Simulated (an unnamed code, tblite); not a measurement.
# Lattice parameter a of diamond-structure Ge: levels of theory against measurement

Reference value: 5.644 Å (measured, static lattice: zero-point anharmonic expansion removed; as tabulated in Mejia-Rodriguez and Trickey (2018), arXiv:1807.09216).

### Question
Which of these levels comes closest to the reference?
A) PBE (unnamed code)
B) GFN2-xTB (tblite)
C) LDA (unnamed code)
D) rVV10 (unnamed code)

### Answer
C, LDA (unnamed code)

| level (code) | value (Å) | error (%) |
|---|---|---|
| GFN2-xTB (tblite) | 5.733 | +1.58 |
| LDA (unnamed code) | 5.621 | -0.41 |
| PBE (unnamed code) | 5.761 | +2.07 |
| rVV10 (unnamed code) | 5.803 | +2.82 |

The best agreement in this table is that of LDA (-0.41 %). rVV10 (+2.82 %) misses by most. Within 2 %: GFN2-xTB, LDA.

GFN2-xTB: the method was fitted mainly to molecules. All four levels close the gap of the solid, which is a semiconductor in reality. GFN2-xTB: the run uses a supercell at the zone centre in place of a k mesh. Cutoffs and k meshes differ between the levels. The unnamed code's density-functional and Hartree–Fock values are scalar-relativistic unless marked +SOC, with PAW data made under PBE.

Differences are worked out from the printed values.
